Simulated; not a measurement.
**Property card for ZrS₃**

ZrS₃:
```
CELL_PARAMETERS angstrom
      5.19424     0.00000     0.00000
      0.00000     3.65009     0.00000
     -0.93959     0.00000     9.84867
ATOMIC_POSITIONS crystal
  Zr 0.27542 0.75000 0.64052
  Zr 0.72458 0.25000 0.35948
  S  0.89663 0.75000 0.20011
  S  0.10337 0.25000 0.79989
  S  0.24109 0.25000 0.45044
  S  0.75891 0.75000 0.54956
  S  0.50449 0.25000 0.80044
  S  0.49551 0.75000 0.19956
```

Space group P2_1/m (No. 11); conventional cell a = 5.1942 Å, b = 3.6501 Å, c = 9.8934 Å, α = γ = 90.00°, β = 95.45°.

Method: DFT-PBE with PAW potentials. Geometry: relaxed at this level of theory. Other levels are named where they apply.

Cell and energy:

| Item | Result |
|---|---|
| Volume per atom | 23.34 Å³ |
| Density | 3.33 g/cm³ |
| Formation energy from the elements (no fitted shifts) | -1.24 eV/atom |

Electronic structure:

| Property | Value |
|---|---|
| Band gap | 1.14 eV (indirect) |
| Valence-band maximum | off the standard path, at k = (0.208, 0.000, -0.026) in fractions of the reciprocal vectors |
| Conduction-band minimum | at B (k = 0.000, 0.000, 0.500 in fractions of the reciprocal vectors) |
| Smallest direct gap on the standard path | 1.17 eV |

Measured values beside these (the calculation is for a static lattice, so differences also hold thermal and zero-point effects unless the basis says static lattice):

```tsv
quantity	measured	PBE	basis and source
gap (eV)	1.91	1.14 (no spin–orbit coupling)	measured, cited; temperature not stated; phase assumed; as given in Joshua O Island, Aday J Molina-Mendoza, Mariam Barawi et al., 2D Materials (2017), arXiv:1702.01865
```

The workflow started from a Materials Project entry (that database holds measured and hypothetical structures alike); the Crystallography Open Database copy checked does not list it. Its standing as an ambient phase is unchecked. The cell was relaxed with PBE under the symmetry of its start; whether a distortion lowers the energy is not shown. No spin polarisation was allowed. A crystal of weakly bound layers computed without a dispersion correction: the cell and the soft elastic constants depend strongly on that. The references are the lowest solids computed at this level, not always the standard phases. Scalar-relativistic: spin–orbit coupling is off unless named, which matters more the heavier the elements.

Potentials: the later of the program's two PAW sets.
